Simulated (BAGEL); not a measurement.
# B3LYP/def2-TZVP (density fitting with cc-pvqz-jkfit) run of CH2N2 (cyanamide)

Aim: the energy change on altering one bond length of CH2N2 (cyanamide) at B3LYP/def2-TZVP (density fitting with cc-pvqz-jkfit), from 2 runs. 

The calculation is run with BAGEL 1.2.2.

**What was measured.**

From NIST CCCBDB, for the gas: dipole moment 4.32 D.

How close the calculation comes is told below.

### 1 The system as given

The species is CH2N2 (5 atoms), meant as a singlet with charge 0. As SMILES, `N#CN`. The coordinates come from a PBE0-D4/def2-TZVP relaxation.

Bond lengths: N1–C2 1.154 Å, C2–N3 1.335 Å, N3–H4 1.009 Å, N3–H5 1.009 Å. Angles: N1–C2–N3 177.4°, C2–N3–H4 115.2°, C2–N3–H5 115.2°, H4–N3–H5 113.6°.

### 2 A single-point energy at B3LYP/def2-TZVP (density fitting with cc-pvqz-jkfit)

Contents of input.json:

```json
{ "bagel": [

{
  "title": "molecule",
  "basis": "def2-tzvp.json",
  "df_basis": "cc-pvqz-jkfit",
  "angstrom": true,
  "geometry": [
    { "atom": "N", "xyz": [       0.447810,      -1.270520,       1.345510 ] },
    { "atom": "C", "xyz": [       0.216740,      -0.523780,       0.496350 ] },
    { "atom": "N", "xyz": [      -0.007960,       0.313840,      -0.518670 ] },
    { "atom": "H", "xyz": [      -0.900000,       0.205110,      -0.976640 ] },
    { "atom": "H", "xyz": [       0.243420,       1.275350,      -0.346570 ] }
  ]
},

{
  "title": "ks",
  "xc_func": "b3lyp"
},

{
  "title": "print",
  "file": "orbitals.molden",
  "orbitals": true
}

]}
```

The basis set def2-TZVP is read from a file made from the Basis Set Exchange's data (not shown).

Launch:

```sh
$ BAGEL_NUM_THREADS=1 BAGEL input.json > input.out
```

Log:

```text
* using 1 threads per process

  ===============================================================
  ===============================================================

  *** Geometry ***

  { "atom" : "N", "xyz" : [      0.846238,     -2.400935,      2.542645 ] },
  { "atom" : "C", "xyz" : [      0.409579,     -0.989801,      0.937966 ] },
  { "atom" : "N", "xyz" : [     -0.015042,      0.593072,     -0.980144 ] },
  { "atom" : "H", "xyz" : [     -1.700754,      0.387602,     -1.845582 ] },
  { "atom" : "H", "xyz" : [      0.459997,      2.410062,     -0.654922 ] },

  Number of auxiliary basis functions:      420

  Since a DF basis is specified, we compute 2- and 3-index integrals:
    o Being stored without compression. Storage requirement is 0.037 GB

  Number of basis functions:      105
  Number of electrons      :       22

    * METHOD: MOLECULE                             0.16

  *** Kohn-Sham DFT ***

    * Removing 7537 points whose weight is below 1.00e-10
    * Grid points: 66993

  === Nuclear Repulsion ===
    59.5965203002

       - DIIS with orbital gradients will be used.

  === KS iteration (b3lyp / def2-tzvp.json) ===
      0       -126.62646684          0.17906015           0.21
      1       -126.69786731          0.15607031           0.21
      2       -121.13954605          0.20400863           0.22
      3       -143.12709269          0.11070931           0.22
      4       -148.19140019          0.04849488           0.22
      5       -148.43895605          0.03724233           0.21
      6       -148.81617633          0.01119364           0.22
      7       -148.82872349          0.00833544           0.22
      8       -148.84915919          0.00134687           0.22
      9       -148.84967280          0.00018742           0.21
     10       -148.84968130          0.00006000           0.22
     11       -148.84968225          0.00000643           0.22
     12       -148.84968226          0.00000195           0.21
     13       -148.84968226          0.00000090           0.21
     14       -148.84968226          0.00000027           0.21
     15       -148.84968226          0.00000018           0.21
     16       -148.84968226          0.00000003           0.21
     17       -148.84968226          0.00000003           0.21
     18       -148.84968226          0.00000000           0.20
    * SCF iteration converged.

    * Permanent dipole moment:
           (    0.643766,    -1.327195,     1.086148) a.u.

    * METHOD: KS                                   4.32

    * METHOD: PRINT                                0.02

  ===============================================================
```

Wall time 4.8 s (1 thread of Arm Neoverse V2, shared host); peak memory 0.34 GiB.

### 3 The distorted shape at the same level

Contents of input.json:

```json
{ "bagel" : [

{
  "title" : "molecule",
  "basis" : "def2-tzvp.json",
  "df_basis" : "cc-pvqz-jkfit",
  "angstrom" : "true",
  "geometry" : [
    { "atom" : "N", "xyz" : [    0.515226,   -1.521827,    1.650041 ] },
    { "atom" : "C", "xyz" : [    0.284156,   -0.775087,    0.800881 ] },
    { "atom" : "N", "xyz" : [   -0.007960,    0.313840,   -0.518670 ] },
    { "atom" : "H", "xyz" : [   -0.900000,    0.205110,   -0.976640 ] },
    { "atom" : "H", "xyz" : [    0.243420,    1.275350,   -0.346570 ] }
  ]
},
{
  "title" : "ks",
  "xc_func" : "b3lyp",
  "charge" : 0
},
{
  "title" : "print",
  "file" : "orbitals.molden",
  "orbitals" : "true"
}

]}
```

The basis set def2-TZVP is read from a file made from the Basis Set Exchange's data (not shown).

Launch:

```sh
$ BAGEL_NUM_THREADS=1 BAGEL input.json > input.out
```

Log:

```text
* using 1 threads per process

  ===============================================================
  ===============================================================

  *** Geometry ***

  { "atom" : "N", "xyz" : [      0.973636,     -2.875836,      3.118126 ] },
  { "atom" : "C", "xyz" : [      0.536977,     -1.464702,      1.513446 ] },
  { "atom" : "N", "xyz" : [     -0.015042,      0.593072,     -0.980144 ] },
  { "atom" : "H", "xyz" : [     -1.700754,      0.387602,     -1.845582 ] },
  { "atom" : "H", "xyz" : [      0.459997,      2.410062,     -0.654922 ] },

  Number of auxiliary basis functions:      420

  Since a DF basis is specified, we compute 2- and 3-index integrals:
    o Being stored without compression. Storage requirement is 0.037 GB

  Number of basis functions:      105
  Number of electrons      :       22

    * METHOD: MOLECULE                             0.16

  *** Kohn-Sham DFT ***

    * Removing 6992 points whose weight is below 1.00e-10
    * Grid points: 67538

  === Nuclear Repulsion ===
    53.5473705191

       - DIIS with orbital gradients will be used.

  === KS iteration (b3lyp / def2-tzvp.json) ===
      0       -127.96764821          0.16699751           0.21
      1       -127.53871601          0.11755685           0.21
      2       -115.54910237          0.17565235           0.22
      3       -143.91192530          0.10038332           0.21
      4       -138.65255191          0.11603166           0.21
      5       -143.31493492          0.12300092           0.21
      6       -141.48349334          0.13027443           0.21
      7       -144.34291072          0.08876403           0.21
      8       -148.34159368          0.03619211           0.21
      9       -148.16043523          0.04540274           0.21
     10       -148.76803114          0.00643226           0.21
     11       -148.77809758          0.00302441           0.21
     12       -148.78060297          0.00075071           0.21
     13       -148.78078503          0.00014041           0.21
     14       -148.78079193          0.00001132           0.21
     15       -148.78079196          0.00000350           0.21
     16       -148.78079196          0.00000140           0.21
     17       -148.78079196          0.00000148           0.21
     18       -148.78079196          0.00000047           0.21
     19       -148.78079196          0.00000014           0.21
     20       -148.78079196          0.00000003           0.21
     21       -148.78079196          0.00000001           0.21
     22       -148.78079196          0.00000000           0.21
    * SCF iteration converged.

    * Permanent dipole moment:
           (    0.606724,    -1.183696,     0.909617) a.u.

    * METHOD: KS                                   5.16

    * METHOD: PRINT                                0.02

  ===============================================================
```

Wall time 5.7 s (1 thread of Arm Neoverse V2, shared host); peak memory 0.34 GiB.

### 4 Outcome

At B3LYP/def2-TZVP (density fitting with cc-pvqz-jkfit):

| quantity | value |
| --- | --- |
| first shape: total energy | -148.84968 Eh |
| first shape: dipole moment | 4.66 D |
| first shape: HOMO energy | -7.78 eV |
| first shape: LUMO energy | -0.24 eV |
| first shape: HOMO–LUMO gap | 7.54 eV |
| distorted shape: total energy | -148.78079 Eh |
| distorted shape: dipole moment | 4.10 D |
| distorted shape: HOMO energy | -8.31 eV |
| distorted shape: LUMO energy | -1.93 eV |
| distorted shape: HOMO–LUMO gap | 6.38 eV |
| energy change with the C2–N3 bond stretched from 1.335 to 1.736 Å | 1.875 eV |

With the C2–N3 bond stretched from 1.335 to 1.736 Å the energy rises by 1.87 eV (181 kJ/mol). The first shape isn't relaxed at this level, so the change isn't measured from a minimum. The measured dipole moment is 4.32 D (NIST CCCBDB); the computed value is 0.34 D (8 %) too high.
